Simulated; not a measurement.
Results of r²SCAN (plane waves, PAW) for rock-salt NbC.

Total energies, extrapolated to zero smearing (they compare only within this program, potentials and cutoff; free atoms with spin allowed, lowest state found):

| system | energy (eV/atom) |
|---|---|
| rock-salt NbC, relaxed | -2408.2867 |
| free Nb atom | -4557.1990 |
| free C atom | -244.0546 |

Q: Work out the cohesive energy per atom.

A: E_coh = [1 × (-4557.1990) + 1 × (-244.0546)]/2 − (-2408.2867) = 7.66 eV/atom. The reference value is 8.26 eV/atom (measured, temperature not stated, as the source gives it; zero-point correction not stated; as tabulated in Vojvodic and Ruberto (2010), arXiv:1005.0508), a difference of -0.60 eV/atom.

The PAW data were made under PBE.
